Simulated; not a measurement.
Abridged output of a molecular run:

```
Functional definition: HF
  name "HF"
  cite "Fock, Z. Phys. 61, 126 (1930) doi:10.1007/BF01340294"
  parent pbe
  exchange = exact_x
  correlation = 0
1445 factors; integrals over basis functions are off by at most 8.1e-4 eV
mean field evaluation 1: about -11256.4010 eV, gradient 3.4e1 eV
mean field evaluation 2: about -11256.6605 eV, gradient 3.4e1 eV
mean field evaluation 4: about -11259.2171 eV, gradient 4.7e0 eV
mean field evaluation 8: about -11259.2742 eV, gradient 2.3e-1 eV
mean field -11259.27459626 eV, -413.7707096023 hartree, gradient 2.5e-6 eV, S^2 0.000000; 0 other end points of the search recorded, 0 dependent functions left out
6 core orbitals not correlated: weight in the atoms' cores, before any rotation towards them, 1.000 or more for the frozen orbitals, at most 0.000 for the correlated occupied ones
reference -11259.27459626 eV, -413.7707096023 hartree; 18, 18 occupied and 204, 204 virtual orbitals, 1445 factors
second order -33.26313149 eV of doubles, -0.00000000 eV of singles
cycle   1  -33.01277410 eV  change    2.5e-1 eV  update   1.1e-1
cycle   2  -33.68137183 eV  change   -6.7e-1 eV  update   3.2e-2
cycle   3  -33.83878728 eV  change   -1.6e-1 eV  update   1.5e-2
cycle   4  -33.82279330 eV  change    1.6e-2 eV  update   2.8e-3
cycle   5  -33.82134172 eV  change    1.5e-3 eV  update   1.1e-3
cycle   6  -33.82248363 eV  change   -1.1e-3 eV  update   3.1e-4
cycle   7  -33.82241275 eV  change    7.1e-5 eV  update   1.2e-4
cycle   8  -33.82230295 eV  change    1.1e-4 eV  update   4.5e-5
cycle   9  -33.82230395 eV  change   -1.0e-6 eV  update   2.0e-5
perturbative correction -1.17967805 eV, -0.0433523688 hartree
Total energy: -11294.27657827 eV, -415.0570087158 hartree
```

Its atoms:

Z-matrix (Å, degrees):
```
C
C 1 1.505
F 1 1.351 2 119.6
C 1 1.487 2 59.6 3 -106.5
H 1 1.085 2 117.0 3 143.6
F 2 1.351 1 119.6 3 -0.0
H 2 1.085 1 117.0 3 -143.6
F 4 1.356 1 120.1 2 -109.9
H 4 1.086 1 115.9 2 106.5
```

Which basis set was used?
A. def2-SVPD
B. def2-TZVPPD
C. cc-pV(D+d)Z
D. def2-TZVPP

D. It gives 228 functions.

Write the keys of the input that set method, charge and spin (a neutral closed shell needs none for the last two).


```yaml
correlation: {method: ccsd_t}
```

Wall times of runs on this molecule (9 atoms): CCSD(T)/def2-SVP single point, 5.5 s; CCSD(T)/def2-TZVPP single point, 2.5 min. They ran on 4 threads of Arm Neoverse V1. The hosts were shared with other jobs. The program was a development build.
